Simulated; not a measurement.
# SiNH₂ (doublet): wB97M-V, B2PLYP, RPA-PBE over vertical spin and charge gaps and displaced geometries, cc-pVDZ

How well do these functionals follow the top wave-function level for SiNH₂ (doublet) over vertical spin and charge gaps and displaced geometries?

Computed with an electronic-structure code, Gaussian basis. Level: cc-pVDZ, all electrons in the functionals, frozen cores in the correlation of double hybrids and RPA.

The runs, in order: wB97M-V, B2PLYP, RPA-PBE, at charge 0, doublet; charge 0, quartet; charge 1, singlet; charge 1, triplet; displaced geometry v1; displaced geometry v2.

25 further runs of the same task are left out: 10 for a known fault of the program, 6 that didn't finish, 9 set aside as unsound or not needed.

## (1) What is computed

The geometry is a PBE0/def2-TZVP stationary point (not a proven minimum).

4 atoms, charge 0, spin multiplicity 2.

Atoms are counted from 1 here; the program's logs count them from 0.

Bond lengths: Si1–N2 1.594 Å, Si1–H3 1.515 Å, N2–H4 1.008 Å. Angles: N2–Si1–H3 110.1°, Si1–N2–H4 134.1°.

Coordinates:

```xyz
4
charge 0, multiplicity 2
Si    0.00000   -0.12207    0.53328
N     0.00000    0.18808   -1.03048
H     0.00000    1.17258    1.32002
H     0.00000   -0.38468   -1.85941
```

No dispersion term is added; wB97M-V holds VV10 nonlocal correlation.

The geometry shown and the zero of energy belong to the point charge 0, doublet. The yardstick, UCCSDT(Q), and other wave-function levels (R restricted, U unrestricted, valence and pair active spaces) come from earlier runs.

## (2) wB97M-V, charge 0, doublet

in.yaml

```yaml
crystal:
  periodic: [false, false, false]
  atoms:
    - {symbol: Si, position_ang: [0.000000, -0.122073, 0.533276]}
    - {symbol: N, position_ang: [0.000000, 0.188076, -1.030483]}
    - {symbol: H, position_ang: [0.000000, 1.172580, 1.320024]}
    - {symbol: H, position_ang: [0.000000, -0.384678, -1.859409]}
basis:
  gaussian: {orbitals: cc-pVDZ}
magnetization: {spin_polarized: true, initial_magnetization: 1}
hamiltonian: {xc: {name: wB97M-V}}
output: {orbitals: {seedname: orbitals}}
```

On the command line:

```sh
$ dft run in.yaml --threads 1 --pin off --events-out ev --progress --plain --max-ram 2393MiB
```

The log of the run, cut to the lines that bear on the results:

```text
Functional definition: wB97M-V
  name "wB97M-V"
  cite "Mardirossian & Head-Gordon, J. Chem. Phys. 144, 214110 (2016) doi:10.1063/1.4952647"
  cite "Becke, J. Chem. Phys. 107, 8554 (1997) doi:10.1063/1.475007"
  cite "Vydrov & Van Voorhis, J. Chem. Phys. 133, 244103 (2010) doi:10.1063/1.3521275"
  # Of w^i u^j: cxij and so on, Table III.
[...]
  gx(w, u) = 1 - cx + cx01*u + cx10*w
  gss(w, u) = css00 + css04*u^4 + css10*w + css20*w^2 + css43*w^4*u^3
  gos(w, u) = cos00 + cos10*w + (cos20 + cos21*u)*w^2 + (cos60 + cos61*u)*w^6
[...]
      + integral(e_c_pw_mod_opposite_spin*gos(b97_w_opposite, b97_u_opposite)) + vv10(b, c)
407 factors; integrals over basis functions are off by at most 1.3e-3 eV
133 factors; integrals over basis functions are off by at most 8.2e-6 eV
[...]
mean field -9396.63708969 eV, -345.3200437769 hartree, gradient 5.2e-5 eV, S^2 0.756891; 0 other end points of the search recorded, 0 dependent functions left out
reference -9396.63712071 eV, -345.3200449168 hartree; 12, 11 occupied and 30, 31 virtual orbitals, 407 factors
Total energy: -9396.63712071 eV, -345.3200449168 hartree
```

Run time: 6.5 s. Hardware: 1 thread of Arm Neoverse V1, shared host.

From the report: ⟨S²⟩ of the determinant 0.757 (pure doublet: 0.75).

## (3) wB97M-V, charge 0, quartet

in.yaml: that of step 2 with these lines changed.

```diff
@@ -9,4 +9,4 @@
   gaussian: {orbitals: cc-pVDZ}
-magnetization: {spin_polarized: true, initial_magnetization: 1}
+magnetization: {spin_polarized: true, initial_magnetization: 3}
 hamiltonian: {xc: {name: wB97M-V}}
-output: {orbitals: {seedname: orbitals}}
+output: {forces: true, orbitals: {seedname: orbitals}}
```

Launched as before.

The log of the run, cut to the lines that bear on the results:

```text
Functional definition: wB97M-V
  name "wB97M-V"
  cite "Mardirossian & Head-Gordon, J. Chem. Phys. 144, 214110 (2016) doi:10.1063/1.4952647"
  cite "Becke, J. Chem. Phys. 107, 8554 (1997) doi:10.1063/1.475007"
  cite "Vydrov & Van Voorhis, J. Chem. Phys. 133, 244103 (2010) doi:10.1063/1.3521275"
  # Of w^i u^j: cxij and so on, Table III.
[...]
  gx(w, u) = 1 - cx + cx01*u + cx10*w
  gss(w, u) = css00 + css04*u^4 + css10*w + css20*w^2 + css43*w^4*u^3
  gos(w, u) = cos00 + cos10*w + (cos20 + cos21*u)*w^2 + (cos60 + cos61*u)*w^6
[...]
      + integral(e_c_pw_mod_opposite_spin*gos(b97_w_opposite, b97_u_opposite)) + vv10(b, c)
407 factors; integrals over basis functions are off by at most 1.3e-3 eV
133 factors; integrals over basis functions are off by at most 8.2e-6 eV
[...]
mean field -9393.00521886 eV, -345.1865749856 hartree, gradient 3.6e-5 eV, S^2 3.755250; 1 other end points of the search recorded, 0 dependent functions left out
[...]
reference -9393.00524842 eV, -345.1865760719 hartree; 13, 10 occupied and 29, 32 virtual orbitals, 407 factors
Total energy: -9393.00524842 eV, -345.1865760719 hartree
Atom 0 at     0.000000    -0.122073     0.533276 Å, force     0.000000    -1.256664     7.604043 eV/Å
Atom 1 at     0.000000     0.188076    -1.030483 Å, force    -0.000000     1.808153    -7.257236 eV/Å
Atom 2 at     0.000000     1.172580     1.320024 Å, force    -0.000000    -0.207629    -0.005374 eV/Å
Atom 3 at     0.000000    -0.384678    -1.859409 Å, force     0.000000    -0.343860    -0.341433 eV/Å
Dipole moment:    -0.000000    -0.189668    -0.348246 e Å
```

It took 6.5 s on 1 thread of Arm Neoverse V1, shared host.

From the report: ⟨S²⟩ of the determinant 3.755 (pure quartet: 3.75).

From charge 0, doublet: +350.4 kJ/mol.

## (4) wB97M-V, charge 1, singlet

in.yaml: that of step 3 with these lines changed.

```diff
@@ -9,3 +9,4 @@
   gaussian: {orbitals: cc-pVDZ}
-magnetization: {spin_polarized: true, initial_magnetization: 3}
+total_charge: 1
+magnetization: {spin_polarized: true, initial_magnetization: 0}
 hamiltonian: {xc: {name: wB97M-V}}
```

Launched as before.

The log of the run, cut to the lines that bear on the results:

```text
Functional definition: wB97M-V
  name "wB97M-V"
  cite "Mardirossian & Head-Gordon, J. Chem. Phys. 144, 214110 (2016) doi:10.1063/1.4952647"
  cite "Becke, J. Chem. Phys. 107, 8554 (1997) doi:10.1063/1.475007"
  cite "Vydrov & Van Voorhis, J. Chem. Phys. 133, 244103 (2010) doi:10.1063/1.3521275"
  # Of w^i u^j: cxij and so on, Table III.
[...]
  gx(w, u) = 1 - cx + cx01*u + cx10*w
  gss(w, u) = css00 + css04*u^4 + css10*w + css20*w^2 + css43*w^4*u^3
  gos(w, u) = cos00 + cos10*w + (cos20 + cos21*u)*w^2 + (cos60 + cos61*u)*w^6
[...]
      + integral(e_c_pw_mod_opposite_spin*gos(b97_w_opposite, b97_u_opposite)) + vv10(b, c)
407 factors; integrals over basis functions are off by at most 1.3e-3 eV
133 factors; integrals over basis functions are off by at most 8.2e-6 eV
[...]
mean field -9387.93753763 eV, -345.0003411352 hartree, gradient 2.2e-9 eV, S^2 0.001553; 3 other end points of the search recorded, 0 dependent functions left out
[...]
reference -9387.93756872 eV, -345.0003422779 hartree; 11, 11 occupied and 31, 31 virtual orbitals, 407 factors
Total energy: -9387.93756872 eV, -345.0003422779 hartree
Atom 0 at     0.000000    -0.122073     0.533276 Å, force     0.000000     1.833413    -0.975197 eV/Å
Atom 1 at     0.000000     0.188076    -1.030483 Å, force    -0.000000    -1.253990     1.687084 eV/Å
Atom 2 at     0.000000     1.172580     1.320024 Å, force    -0.000000    -0.606099     0.455975 eV/Å
Atom 3 at     0.000000    -0.384678    -1.859409 Å, force     0.000000     0.026676    -1.167862 eV/Å
Dipole moment:    -0.000000    -0.259691     0.467966 e Å
```

Run time: 39 s. Hardware: 1 thread of Arm Neoverse V1, shared host.

From the report: ⟨S²⟩ of the determinant 0.002 (pure singlet: 0.00).

From charge 0, doublet: +839.4 kJ/mol.

## (5) wB97M-V, charge 1, triplet

in.yaml: that of step 4 with these lines changed.

```diff
@@ -10,3 +10,3 @@
 total_charge: 1
-magnetization: {spin_polarized: true, initial_magnetization: 0}
+magnetization: {spin_polarized: true, initial_magnetization: 2}
 hamiltonian: {xc: {name: wB97M-V}}
```

Launched as before.

The log of the run, cut to the lines that bear on the results:

```text
Functional definition: wB97M-V
  name "wB97M-V"
  cite "Mardirossian & Head-Gordon, J. Chem. Phys. 144, 214110 (2016) doi:10.1063/1.4952647"
  cite "Becke, J. Chem. Phys. 107, 8554 (1997) doi:10.1063/1.475007"
  cite "Vydrov & Van Voorhis, J. Chem. Phys. 133, 244103 (2010) doi:10.1063/1.3521275"
  # Of w^i u^j: cxij and so on, Table III.
[...]
  gx(w, u) = 1 - cx + cx01*u + cx10*w
  gss(w, u) = css00 + css04*u^4 + css10*w + css20*w^2 + css43*w^4*u^3
  gos(w, u) = cos00 + cos10*w + (cos20 + cos21*u)*w^2 + (cos60 + cos61*u)*w^6
[...]
      + integral(e_c_pw_mod_opposite_spin*gos(b97_w_opposite, b97_u_opposite)) + vv10(b, c)
407 factors; integrals over basis functions are off by at most 1.3e-3 eV
133 factors; integrals over basis functions are off by at most 8.2e-6 eV
[...]
mean field -9386.60647954 eV, -344.9514256527 hartree, gradient 7.1e-6 eV, S^2 2.006471; 3 other end points of the search recorded, 0 dependent functions left out
[...]
reference -9386.60650991 eV, -344.9514267689 hartree; 12, 10 occupied and 30, 32 virtual orbitals, 407 factors
Total energy: -9386.60650991 eV, -344.9514267689 hartree
Atom 0 at     0.000000    -0.122073     0.533276 Å, force     0.000000    -0.934720     5.212247 eV/Å
Atom 1 at     0.000000     0.188076    -1.030483 Å, force    -0.000000     1.404568    -4.323570 eV/Å
Atom 2 at     0.000000     1.172580     1.320024 Å, force    -0.000000    -0.008909     0.004525 eV/Å
Atom 3 at     0.000000    -0.384678    -1.859409 Å, force     0.000000    -0.460939    -0.893203 eV/Å
Dipole moment:    -0.000000    -0.219739     0.047403 e Å
```

Run time: 16 s. Hardware: 1 thread of Arm Neoverse V1, shared host.

From the report: ⟨S²⟩ of the determinant 2.006 (pure triplet: 2.00).

From charge 0, doublet: +967.8 kJ/mol.

## (6) wB97M-V, displaced geometry v1

in.yaml

```yaml
crystal:
  periodic: [false, false, false]
  atoms:
    - {symbol: Si, position_ang: [0.000459, -0.117484, 0.538594]}
    - {symbol: N, position_ang: [-0.000374, 0.176522, -1.036318]}
    - {symbol: H, position_ang: [0.047590, 1.220336, 1.271576]}
    - {symbol: H, position_ang: [-0.055187, -0.399736, -1.878055]}
basis:
  gaussian: {orbitals: cc-pVDZ}
magnetization: {spin_polarized: true, initial_magnetization: 1}
hamiltonian: {xc: {name: wB97M-V}}
output: {orbitals: {seedname: orbitals}}
```

Launched as before.

The log of the run, cut to the lines that bear on the results:

```text
Functional definition: wB97M-V
  name "wB97M-V"
  cite "Mardirossian & Head-Gordon, J. Chem. Phys. 144, 214110 (2016) doi:10.1063/1.4952647"
  cite "Becke, J. Chem. Phys. 107, 8554 (1997) doi:10.1063/1.475007"
  cite "Vydrov & Van Voorhis, J. Chem. Phys. 133, 244103 (2010) doi:10.1063/1.3521275"
  # Of w^i u^j: cxij and so on, Table III.
[...]
  gx(w, u) = 1 - cx + cx01*u + cx10*w
  gss(w, u) = css00 + css04*u^4 + css10*w + css20*w^2 + css43*w^4*u^3
  gos(w, u) = cos00 + cos10*w + (cos20 + cos21*u)*w^2 + (cos60 + cos61*u)*w^6
[...]
      + integral(e_c_pw_mod_opposite_spin*gos(b97_w_opposite, b97_u_opposite)) + vv10(b, c)
408 factors; integrals over basis functions are off by at most 1.1e-3 eV
133 factors; integrals over basis functions are off by at most 7.6e-6 eV
[...]
mean field -9396.64496983 eV, -345.3203333665 hartree, gradient 5.8e-5 eV, S^2 0.757559; 0 other end points of the search recorded, 0 dependent functions left out
reference -9396.64500089 eV, -345.3203345081 hartree; 12, 11 occupied and 30, 31 virtual orbitals, 408 factors
Total energy: -9396.64500089 eV, -345.3203345081 hartree
```

Wall time 6 s (1 thread of Arm Neoverse V1, shared host).

From the report: ⟨S²⟩ of the determinant 0.758 (pure doublet: 0.75).

From charge 0, doublet: -0.8 kJ/mol.

## (7) wB97M-V, displaced geometry v2

in.yaml

```yaml
crystal:
  periodic: [false, false, false]
  atoms:
    - {symbol: Si, position_ang: [0.054491, -0.122370, 0.529022]}
    - {symbol: N, position_ang: [-0.110383, 0.196153, -1.023143]}
    - {symbol: H, position_ang: [-0.033763, 1.148233, 1.319184]}
    - {symbol: H, position_ang: [0.049346, -0.464295, -1.842035]}
basis:
  gaussian: {orbitals: cc-pVDZ}
magnetization: {spin_polarized: true, initial_magnetization: 1}
hamiltonian: {xc: {name: wB97M-V}}
output: {orbitals: {seedname: orbitals}}
```

Launched as before.

The log of the run, cut to the lines that bear on the results:

```text
Functional definition: wB97M-V
  name "wB97M-V"
  cite "Mardirossian & Head-Gordon, J. Chem. Phys. 144, 214110 (2016) doi:10.1063/1.4952647"
  cite "Becke, J. Chem. Phys. 107, 8554 (1997) doi:10.1063/1.475007"
  cite "Vydrov & Van Voorhis, J. Chem. Phys. 133, 244103 (2010) doi:10.1063/1.3521275"
  # Of w^i u^j: cxij and so on, Table III.
[...]
  gx(w, u) = 1 - cx + cx01*u + cx10*w
  gss(w, u) = css00 + css04*u^4 + css10*w + css20*w^2 + css43*w^4*u^3
  gos(w, u) = cos00 + cos10*w + (cos20 + cos21*u)*w^2 + (cos60 + cos61*u)*w^6
[...]
      + integral(e_c_pw_mod_opposite_spin*gos(b97_w_opposite, b97_u_opposite)) + vv10(b, c)
409 factors; integrals over basis functions are off by at most 1.3e-3 eV
133 factors; integrals over basis functions are off by at most 9.8e-6 eV
[...]
mean field -9396.57180316 eV, -345.3176445408 hartree, gradient 6.7e-5 eV, S^2 0.756417; 0 other end points of the search recorded, 0 dependent functions left out
reference -9396.57183408 eV, -345.3176456772 hartree; 12, 11 occupied and 30, 31 virtual orbitals, 409 factors
Total energy: -9396.57183408 eV, -345.3176456772 hartree
```

Wall time 6.5 s (1 thread of Arm Neoverse V1, shared host).

From the report: ⟨S²⟩ of the determinant 0.756 (pure doublet: 0.75).

From charge 0, doublet: +6.3 kJ/mol.

## (8) B2PLYP, charge 0, doublet

in.yaml

```yaml
crystal:
  periodic: [false, false, false]
  atoms:
    - {symbol: Si, position_ang: [0.000000, -0.122073, 0.533276]}
    - {symbol: N, position_ang: [0.000000, 0.188076, -1.030483]}
    - {symbol: H, position_ang: [0.000000, 1.172580, 1.320024]}
    - {symbol: H, position_ang: [0.000000, -0.384678, -1.859409]}
basis:
  gaussian: {orbitals: cc-pVDZ}
magnetization: {spin_polarized: true, initial_magnetization: 1}
hamiltonian: {xc: {name: B2PLYP}}
correlation: {electrons: outside_noble_gas}
```

Same command.

The log of the run, cut to the lines that bear on the results:

```text
Functional definition: B2PLYP
  name "B2PLYP"
  cite "Grimme, J. Chem. Phys. 124, 034108 (2006) doi:10.1063/1.2148954"
  cite "Becke, Phys. Rev. A 38, 3098 (1988) doi:10.1103/PhysRevA.38.3098"
  cite "Lee, Yang & Parr, Phys. Rev. B 37, 785 (1988) doi:10.1103/PhysRevB.37.785"
[...]
407 factors; integrals over basis functions are off by at most 1.3e-3 eV
[...]
mean field -9390.60038256 eV, -345.0981988815 hartree, gradient 9.1e-6 eV, S^2 0.771449; 4 other end points of the search recorded, 0 dependent functions left out
6 core orbitals not correlated: weight in the atoms' cores, before any rotation towards them, 1.000 or more for the frozen orbitals, at most 0.000 for the correlated occupied ones
reference -9390.60050522 eV, -345.0982033893 hartree; 6, 5 occupied and 30, 31 virtual orbitals, 407 factors
second order -8.87500563 eV of doubles, -0.00000000 eV of singles
Total energy: -9392.99675674 eV, -345.1862640083 hartree
```

Wall time 2.2 s (1 thread of Arm Neoverse V1, shared host).

From the report: ⟨S²⟩ of the determinant 0.771 (pure doublet: 0.75).

## (9) B2PLYP, charge 0, quartet

in.yaml: that of step 8 with these lines changed.

```diff
@@ -9,3 +9,3 @@
   gaussian: {orbitals: cc-pVDZ}
-magnetization: {spin_polarized: true, initial_magnetization: 1}
+magnetization: {spin_polarized: true, initial_magnetization: 3}
 hamiltonian: {xc: {name: B2PLYP}}
```

Launched as before.

The log of the run, cut to the lines that bear on the results:

```text
Functional definition: B2PLYP
  name "B2PLYP"
  cite "Grimme, J. Chem. Phys. 124, 034108 (2006) doi:10.1063/1.2148954"
  cite "Becke, Phys. Rev. A 38, 3098 (1988) doi:10.1103/PhysRevA.38.3098"
  cite "Lee, Yang & Parr, Phys. Rev. B 37, 785 (1988) doi:10.1103/PhysRevB.37.785"
[...]
407 factors; integrals over basis functions are off by at most 1.3e-3 eV
[...]
mean field -9387.66360529 eV, -344.9902743075 hartree, gradient 6.8e-6 eV, S^2 3.760672; 2 other end points of the search recorded, 0 dependent functions left out
6 core orbitals not correlated: weight in the atoms' cores, before any rotation towards them, 1.000 or more for the frozen orbitals, at most 0.000 for the correlated occupied ones
reference -9387.66372724 eV, -344.9902787892 hartree; 7, 4 occupied and 29, 32 virtual orbitals, 407 factors
second order -6.52506434 eV of doubles, -0.00000000 eV of singles
Total energy: -9389.42549462 eV, -345.0550225459 hartree
```

Wall time 1.4 s (1 thread of Arm Neoverse V1, shared host).

From the report: ⟨S²⟩ of the determinant 3.761 (pure quartet: 3.75).

From charge 0, doublet: +344.6 kJ/mol.

## (10) B2PLYP, charge 1, singlet

in.yaml: that of step 9 with these lines changed.

```diff
@@ -9,3 +9,4 @@
   gaussian: {orbitals: cc-pVDZ}
-magnetization: {spin_polarized: true, initial_magnetization: 3}
+total_charge: 1
+magnetization: {spin_polarized: true, initial_magnetization: 0}
 hamiltonian: {xc: {name: B2PLYP}}
```

The command is unchanged.

The log of the run, cut to the lines that bear on the results:

```text
Functional definition: B2PLYP
  name "B2PLYP"
  cite "Grimme, J. Chem. Phys. 124, 034108 (2006) doi:10.1063/1.2148954"
  cite "Becke, Phys. Rev. A 38, 3098 (1988) doi:10.1103/PhysRevA.38.3098"
  cite "Lee, Yang & Parr, Phys. Rev. B 37, 785 (1988) doi:10.1103/PhysRevB.37.785"
[...]
407 factors; integrals over basis functions are off by at most 1.3e-3 eV
[...]
mean field -9382.06168919 eV, -344.7844076878 hartree, gradient 1.0e-6 eV, S^2 0.557229; 7 other end points of the search recorded, 0 dependent functions left out
6 core orbitals not correlated: weight in the atoms' cores, before any rotation towards them, 1.000 or more for the frozen orbitals, at most 0.000 for the correlated occupied ones
reference -9382.06179779 eV, -344.7844116787 hartree; 5, 5 occupied and 31, 31 virtual orbitals, 407 factors
second order -7.74146894 eV of doubles, -0.00000000 eV of singles
Total energy: -9384.15199440 eV, -344.8612249875 hartree
```

Wall time 6 s (1 thread of Arm Neoverse V1, shared host).

From the report: ⟨S²⟩ of the determinant 0.557 (pure singlet: 0.00). The determinant is far from a pure spin state, so its energy mixes those of several spin states (harmless only where they are near-degenerate, as at dissociation).

From charge 0, doublet: +853.4 kJ/mol.

## (11) B2PLYP, charge 1, triplet

in.yaml: that of step 10 with these lines changed.

```diff
@@ -10,3 +10,3 @@
 total_charge: 1
-magnetization: {spin_polarized: true, initial_magnetization: 0}
+magnetization: {spin_polarized: true, initial_magnetization: 2}
 hamiltonian: {xc: {name: B2PLYP}}
```

Same command.

The log of the run, cut to the lines that bear on the results:

```text
Functional definition: B2PLYP
  name "B2PLYP"
  cite "Grimme, J. Chem. Phys. 124, 034108 (2006) doi:10.1063/1.2148954"
  cite "Becke, Phys. Rev. A 38, 3098 (1988) doi:10.1103/PhysRevA.38.3098"
  cite "Lee, Yang & Parr, Phys. Rev. B 37, 785 (1988) doi:10.1103/PhysRevB.37.785"
[...]
407 factors; integrals over basis functions are off by at most 1.3e-3 eV
[...]
mean field -9381.15855017 eV, -344.7512179410 hartree, gradient 2.2e-6 eV, S^2 2.014102; 4 other end points of the search recorded, 0 dependent functions left out
6 core orbitals not correlated: weight in the atoms' cores, before any rotation towards them, 1.000 or more for the frozen orbitals, at most 0.000 for the correlated occupied ones
reference -9381.15866053 eV, -344.7512219966 hartree; 6, 4 occupied and 30, 32 virtual orbitals, 407 factors
second order -6.45871846 eV of doubles, -0.00000000 eV of singles
Total energy: -9382.90251451 eV, -344.8153074485 hartree
```

It took 3.9 s on 1 thread of Arm Neoverse V1, shared host.

From the report: ⟨S²⟩ of the determinant 2.014 (pure triplet: 2.00).

From charge 0, doublet: +973.9 kJ/mol.

## (12) B2PLYP, displaced geometry v1

in.yaml

```yaml
crystal:
  periodic: [false, false, false]
  atoms:
    - {symbol: Si, position_ang: [0.000459, -0.117484, 0.538594]}
    - {symbol: N, position_ang: [-0.000374, 0.176522, -1.036318]}
    - {symbol: H, position_ang: [0.047590, 1.220336, 1.271576]}
    - {symbol: H, position_ang: [-0.055187, -0.399736, -1.878055]}
basis:
  gaussian: {orbitals: cc-pVDZ}
magnetization: {spin_polarized: true, initial_magnetization: 1}
hamiltonian: {xc: {name: B2PLYP}}
correlation: {electrons: outside_noble_gas}
```

The command is unchanged.

The log of the run, cut to the lines that bear on the results:

```text
Functional definition: B2PLYP
  name "B2PLYP"
  cite "Grimme, J. Chem. Phys. 124, 034108 (2006) doi:10.1063/1.2148954"
  cite "Becke, Phys. Rev. A 38, 3098 (1988) doi:10.1103/PhysRevA.38.3098"
  cite "Lee, Yang & Parr, Phys. Rev. B 37, 785 (1988) doi:10.1103/PhysRevB.37.785"
[...]
408 factors; integrals over basis functions are off by at most 1.1e-3 eV
[...]
mean field -9390.60273851 eV, -345.0982854611 hartree, gradient 3.4e-6 eV, S^2 0.773888; 2 other end points of the search recorded, 0 dependent functions left out
6 core orbitals not correlated: weight in the atoms' cores, before any rotation towards them, 1.000 or more for the frozen orbitals, at most 0.000 for the correlated occupied ones
reference -9390.60286214 eV, -345.0982900043 hartree; 6, 5 occupied and 30, 31 virtual orbitals, 408 factors
second order -8.87196028 eV of doubles, -0.00000000 eV of singles
Total energy: -9392.99829141 eV, -345.1863204065 hartree
```

Wall time 2 s (1 thread of Arm Neoverse V1, shared host).

From the report: ⟨S²⟩ of the determinant 0.774 (pure doublet: 0.75).

From charge 0, doublet: -0.1 kJ/mol.

[end of part 1 of 2]
